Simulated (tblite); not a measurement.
**SO2F2 (sulfuryl fluoride): GFN1-xTB**

We compute a geometry optimisation of SO2F2 (sulfuryl fluoride). The job is set up through a Python script.

Program for the calculation: tblite 0.8.0.

8 further runs of the same task are left out: 8 set aside as unsound or not needed.

### 1 The molecule

SO2F2 has 5 atoms, charge 0, and is taken as a singlet. As SMILES, `O=S(=O)(F)F`. Geometry: relaxed at PBE0-D4/def2-TZVP. The run starts from this shape.

Bond lengths: O1–S2 1.404 Å, S2–O3 1.404 Å, S2–F4 1.539 Å, S2–F5 1.539 Å. Angles: O1–S2–O3 124.9°, O1–S2–F4 108.1°, O1–S2–F5 108.1°, O3–S2–F4 108.1°, O3–S2–F5 108.1°, F4–S2–F5 95.6°.

### 2 A geometry optimisation at GFN1-xTB

Contents of molecule.xyz:

```xyz
5
start geometry
O     -0.388200    -0.151100     1.421700
S      0.070900    -0.096900     0.095900
O      1.129600    -0.862200    -0.418700
F     -1.140900    -0.267600    -0.837400
F      0.328600     1.377800    -0.261400
```

Contents of calc.py:

```python
import json
import numpy as np
from tblite.interface import Calculator
from tblite.interface import symbols_to_numbers
from scipy.optimize import minimize

symbols = list(map(str, np.loadtxt("molecule.xyz", skiprows=2, usecols=0, dtype=str, ndmin=1)))
numbers = np.array(symbols_to_numbers(symbols))
positions = np.loadtxt("molecule.xyz", skiprows=2, usecols=(1, 2, 3), ndmin=2) / 0.529177210903

calc = Calculator("GFN1-xTB", numbers, positions, charge=0, uhf=0)
calc.set("verbosity", 0)
calc.set("accuracy", 0.01)
last, frames, energies, grads = [None], [], [], []

def fun(x):
    calc.update(x.reshape(-1, 3))
    last[0] = calc.singlepoint(last[0])
    return float(last[0].get('energy')), last[0].get('gradient').ravel()

def show(x):
    e, g = fun(x)
    frames.append(x.reshape(-1, 3).tolist())
    energies.append(e)
    grads.append(g.reshape(-1, 3).tolist())
    print(f"{len(energies) - 1:4d} {e:16.9f} {np.abs(g).max():12.3e} {np.linalg.norm(g):12.3e}")

print("step      energy/Eh       max grad     grad norm")
show(positions.ravel())
opt = minimize(fun, positions.ravel(), jac=True, method="BFGS", callback=show, options={"gtol": 3e-05, "maxiter": 500})
print("converged:", opt.success, "-", opt.message)
fun(opt.x)
wfn = last[0]
final = opt.x.reshape(-1, 3)
print("final geometry (angstrom)")
for s, p in zip(symbols, final * 0.529177210903):
    print(f"{s:<2} {p[0]:12.6f} {p[1]:12.6f} {p[2]:12.6f}")
print(f"total energy: {wfn.get('energy') * 27.211386:.8f} eV")
eps = np.atleast_2d(wfn.get("orbital-energies")) * 27.211386
occ = np.atleast_2d(wfn.get("orbital-occupations"))
filled = occ.sum(axis=0) if eps.shape[0] == 1 else occ[0]
homo = np.nonzero(filled > 0.5)[0].max()
print(f"HOMO {eps[0, homo]:.4f} eV")
if homo + 1 < eps.shape[1]:
    print(f"LUMO {eps[0, homo + 1]:.4f} eV, gap {eps[0, homo + 1] - eps[0, homo]:.4f} eV")
mu = wfn.get("dipole") * 2.541746
print(f"|mu|: {np.linalg.norm(mu):.4f} D, components " + " ".join(f"{c:.4f}" for c in mu))
q = wfn.get("charges")
print("Charges:", " ".join(f"{s}{i + 1}={c:+.4f}" for i, (s, c) in enumerate(zip(symbols, q))))
out = {k: np.asarray(wfn.get(k)).tolist() for k in ("energy", "gradient", "charges", "dipole", "orbital-energies", "orbital-occupations")}
out.update(symbols=symbols, positions=(positions * 0.529177210903).tolist(), final=final.tolist(), frames=frames, step_energies=energies, grads=grads, success=bool(opt.success))
json.dump(out, open("results.json", "w"))
```

Launch:

```sh
python calc.py
```

**Question.** What will come out? Wanted: total energy at the end; dipole moment; HOMO energy; LUMO energy; HOMO–LUMO gap.

**Answer.** As computed:

At GFN1-xTB:

| quantity | value |
| --- | --- |
| total energy at the end | -23.25641 Eh |
| dipole moment | 1.24 D |
| HOMO energy | -16.79 eV |
| LUMO energy | -8.16 eV |
| HOMO–LUMO gap | 8.63 eV |

What this shows: At the final geometry: Bond lengths: O1–S2 1.397 Å, S2–O3 1.397 Å, S2–F4 1.553 Å, S2–F5 1.553 Å. Angles: O1–S2–O3 123.9°, O1–S2–F4 108.3°, O1–S2–F5 108.3°, O3–S2–F4 108.3°, O3–S2–F5 108.3°, F4–S2–F5 96.0°. The optimisation took 8 steps and changed the energy by -0.012 eV. Mulliken charges run from -0.24 on O3 to +0.66 on S2. Experiment gives 1.12 D for the dipole moment (NIST CCCBDB), so the computed value is 0.12 D (11 %) too high.

**Sources of the measured values.**

NIST CCCBDB quotes, for the gas: dipole moment 1.12 D.

Timing: the tblite run behind this (5 atoms in its input) needed 1.2 s on one thread of Intel Xeon at 2.7 GHz. The host was shared with other jobs.
